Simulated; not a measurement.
According to DFT-r²SCAN with PAW potentials, Fe in the bcc (W type) structure (Im-3m) relaxes to a = 2.867 Å.

Electronic character: metallic (no gap). The magnetic state found is ferromagnetic. The net moment is 2.65 μB per atom.

Measured, for comparison: a (Å) 2.853 [static lattice; 0 K; as given in Daniel Mejia-Rodriguez, S. B. Trickey, Physical review. B. (2018), arXiv:1807.09216] against 2.867. The calculation is for a static lattice.

Symmetry was held in the r²SCAN relaxation. Spin order of the final state: ferromagnetic, chosen from 3 collinear starts compared on coarse meshes (ties went to the first, and starts can fall back to one state), not a proven ground state. Textbook magnetic order: ferromagnetic. Other orbital occupations within this spin state were not tried. For itinerant 3d metals, meta-GGAs of the SCAN family and hybrids are commonly reported to give too large moments.

Potentials: the earlier of the program's two PAW sets. The files were generated under PBE; for other functionals the program regenerates the frozen cores, and for LDA and PBEsol the local potential too.
